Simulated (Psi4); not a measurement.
CH4O, charge -1, doublet, at the geometry of the source list (a state made from the parent by changing its charge; the spin is typed, not shown lowest) (a gas-phase anion, which may not be bound at this level); Psi4 1.11 with WB97M-V/def2-SVP.

Input for Psi4:
```
memory 2 GB

molecule mol {
-1 2
C    -0.362900    0.007400    0.017200
O     0.906800   -0.437700   -0.394800
H    -0.496800   -0.095100    1.099400
H    -1.089800   -0.623700   -0.490200
H    -0.538300    1.050700   -0.266200
H     1.581000    0.098500    0.034600
}

set {
  basis def2-svp
  reference uks
  scf_type pk
  puream true
  d_convergence 1e-8
  dft_radial_points 99
  dft_spherical_points 590
}

energy('wb97m-v')
print_variables()
```

Output, abridged:

```
   => Loading Basis Set <=

    Name: DEF2-SVP
    Role: ORBITAL
    Keyword: BASIS

         ---------------------------------------------------------
                                   SCF
               by Justin Turney, Rob Parrish, Andy Simmonett
                          and Daniel G. A. Smith
                              UKS Reference
         ---------------------------------------------------------

  ==> Geometry <==

    Molecular point group: c1
    Full point group: C1

    Geometry (in Angstrom), charge = -1, multiplicity = 2:

       Center              X                  Y                   Z               Mass
    ------------   -----------------  -----------------  -----------------  -----------------
         C           -0.662692923310     0.209684481197     0.196048409174    12.000000000000
         O            0.607007076690    -0.235415518803    -0.215951590826    15.994914619570
         H           -0.796592923310     0.107184481197     1.278248409174     1.007825032230
         H           -1.389592923310    -0.421415518803    -0.311351590826     1.007825032230
         H           -0.838092923310     1.252984481197    -0.087351590826     1.007825032230
         H            1.281207076690     0.300784481197     0.213448409174     1.007825032230

  Running in c1 symmetry.

  Rotational constants: A =      4.26970  B =      0.84085  C =      0.81076 [cm^-1]
  Rotational constants: A = 128002.30320  B =  25207.96025  C =  24306.10119 [MHz]
  Nuclear repulsion =   40.511135326034946

  Charge       = -1
  Multiplicity = 2
  Electrons    = 19
  Nalpha       = 10
  Nbeta        = 9

  ==> Algorithm <==

  SCF Algorithm Type is PK.
  DIIS enabled.
  MOM disabled.
  Fractional occupation disabled.
  Guess Type is SAD.
  Energy threshold   = 1.00e-06
  Density threshold  = 1.00e-08
  Integral threshold = 1.00e-12

  ==> Primary Basis <==

  Basis Set: DEF2-SVP
    Blend: DEF2-SVP
    Number of shells: 24
    Number of basis functions: 48
    Number of Cartesian functions: 50
    Spherical Harmonics?: true
    Max angular momentum: 2

  ==> DFT Potential <==

   => LibXC <=

    Version 7.1.2
    S. Lehtola, C. Steigemann, M. J. T. Oliveira, and M. A. L. Marques,  SoftwareX 7, 1–5 (2018) (10.1016/j.softx.2017.11.002)

   => Composite Functional: WB97M-V <=

    wB97M-V Hyb-GGA Exchange-Correlation Functional

    N. Mardirossian and M. Head-Gordon,  J. Chem. Phys. 144, 214110 (2016) (10.1063/1.4952647)

    Deriv               =              1
    GGA                 =           TRUE
    Meta                =           TRUE

    Exchange Hybrid     =           TRUE
    MP2 Hybrid          =          FALSE

   => Exchange-Correlation Functionals <=

    1.0000   wB97M-V exchange-correlation functional

   => Exact (HF) Exchange <=

    0.8500            HF,LR [omega = 0.3000]
    0.1500               HF

   => LibXC Density Thresholds  <==

    XC_HYB_MGGA_XC_WB97M_V:  1.00E-13

   => VV10 Non-Local Parameters <=

    VV10 B              =     6.0000E+00
    VV10 C              =     1.0000E-02

   => Molecular Quadrature <=

    Radial Scheme          =       TREUTLER
    Pruning Scheme         =           NONE
    Nuclear Scheme         =       TREUTLER

    Blocking Scheme        =         OCTREE
    BS radius alpha        =              1
    Pruning alpha          =              1
    Radial Points          =             99
    Spherical Points       =            590
    Total Points           =         334964
    Total Blocks           =           2446
    Max Points             =            256
    Max Functions          =             48
    Weights Tolerance      =       1.00E-15

  ==> Integral Setup <==

  Using in-core PK algorithm.
   Calculation information:
      Number of atoms:                   6
      Number of AO shells:              24
      Number of primitives:             44
      Number of atomic orbitals:        50
      Number of basis functions:        48

      Integral cutoff                 1.00e-12
      Number of threads:                 1

  Performing in-core PK
  Using 2076228 doubles for integral storage.
  We computed 45146 shell quartets total.
  Whereas there are 45150 unique shell quartets.

  Computing range-separated integrals for PK
  We computed 45146 wK shell quartets total.
  Whereas there are 45150 wK unique shell quartets.

  ==> DiskJK: Disk-Based J/K Matrices <==

    J tasked:                  Yes
    K tasked:                  Yes
    wK tasked:                 Yes
    Omega:               3.000E-01
    Schwarz Cutoff:          1E-12

  Minimum eigenvalue in the overlap matrix is 1.1359943236E-02.
  Reciprocal condition number of the overlap matrix is 2.2526047164E-03.
    Using symmetric orthogonalization.

  ==> Pre-Iterations <==

  SCF Guess: Superposition of Atomic Densities via on-the-fly atomic UHF (no occupation information).

   -------------------------
    Irrep   Nso     Nmo
   -------------------------
     A         48      48
   -------------------------
    Total      48      48
   -------------------------

  ==> Iterations <==

                        Total Energy        Delta E     RMS |[F,P]|

   @UKS iter SAD:  -115.06408939046787   -1.15064e+02   0.00000e+00
   @UKS iter   1:  -115.15430636667675   -9.02170e-02   1.45618e-02 ADIIS/DIIS
   @UKS iter   2:  -115.20684556736241   -5.25392e-02   1.51685e-02 ADIIS/DIIS
   @UKS iter   3:  -115.41588025385431   -2.09035e-01   1.48380e-03 ADIIS/DIIS
   @UKS iter   4:  -115.42128709086056   -5.40684e-03   9.64023e-04 ADIIS/DIIS
   @UKS iter   5:  -115.42416000315404   -2.87291e-03   3.18402e-04 ADIIS/DIIS
   @UKS iter   6:  -115.42546837636387   -1.30837e-03   1.55567e-04 ADIIS/DIIS
   @UKS iter   7:  -115.42590112419138   -4.32748e-04   8.75582e-05 DIIS
   @UKS iter   8:  -115.42605241323081   -1.51289e-04   4.61753e-05 DIIS
   @UKS iter   9:  -115.42610002025600   -4.76070e-05   1.35305e-05 DIIS
   @UKS iter  10:  -115.42610273773066   -2.71747e-06   4.08029e-06 DIIS
   @UKS iter  11:  -115.42610295699235   -2.19262e-07   1.99777e-06 DIIS
   @UKS iter  12:  -115.42610303694001   -7.99477e-08   8.43523e-07 DIIS
   @UKS iter  13:  -115.42610304939912   -1.24591e-08   3.48947e-07 DIIS
   @UKS iter  14:  -115.42610305035467   -9.55552e-10   6.58982e-08 DIIS
   @UKS iter  15:  -115.42610305038266   -2.79954e-11   1.47448e-08 DIIS
   @UKS iter  16:  -115.42610305038394   -1.27898e-12   4.19385e-09 DIIS
  Energy and wave function converged.

  ==> Post-Iterations <==

   Electrons on quadrature grid:
      Nalpha   =    9.9999998671 ; deviation = -1.329e-07
      Nbeta    =    9.0000000692 ; deviation = 6.923e-08
      Ntotal   =   18.9999999363 ; deviation = -6.370e-08

   @Spin Contamination Metric:   7.062097292E-04
   @S^2 Expected:                7.500000000E-01
   @S^2 Observed:                7.507062097E-01
   @S   Expected:                5.000000000E-01
   @S   Observed:                5.000000000E-01

    Orbital Energies [Eh]
    ---------------------

    Alpha Occupied:

[...]
      10A      0.149146

    Alpha Virtual:

[...]
    Beta Occupied:

[...]
    Beta Virtual:

[...]
    Final Occupation by Irrep:
              A
    DOCC [     9 ]
    SOCC [     1 ]
    NA   [    10 ]
    NB   [     9 ]

  @UKS Final Energy:  -115.42610305038394

   => Energetics <=

    Nuclear Repulsion Energy =             40.5111353260349460
    One-Electron Energy =                -241.4510814818386848
    Two-Electron Energy =                  96.4035818697058176
    DFT Exchange-Correlation Energy =     -10.9657701339174398
    Empirical Dispersion Energy =           0.0000000000000000
    VV10 Nonlocal Energy =                  0.0760313696314252
    Total Energy =                       -115.4261030503839436

  UHF NO Occupations:
  HONO-2 :    8  A 1.9999572
  HONO-1 :    9  A 1.9997344
  HONO-0 :   10  A 1.0000000
  LUNO+0 :   11  A 0.0002656
  LUNO+1 :   12  A 0.0000428
  LUNO+2 :   13  A 0.0000193
  LUNO+3 :   14  A 0.0000138

Computation Completed

Properties will be evaluated at   0.000000,   0.000000,   0.000000 [a0]

Properties computed using the SCF density matrix

 Multipole Moments:

 ------------------------------------------------------------------------------------
     Multipole            Electronic (a.u.)      Nuclear  (a.u.)        Total (a.u.)
 ------------------------------------------------------------------------------------

 L = 1.  Multiply by 2.5417464519 to convert [e a0] to [Debye]
 Dipole X            :          1.0494752           -1.6311598           -0.5816846
 Dipole Y            :         -1.6057882            1.1608978           -0.4448904
 Dipole Z            :         -1.3792668            1.0236105           -0.3556563
 Magnitude           :                                                    0.8141105

 ------------------------------------------------------------------------------------

  Variable Map:
  ----------------------------------------------------------------------------
[...]
  Array Variable Map:
  ----------------------------------------------------------------------------
[...]
[...]
```
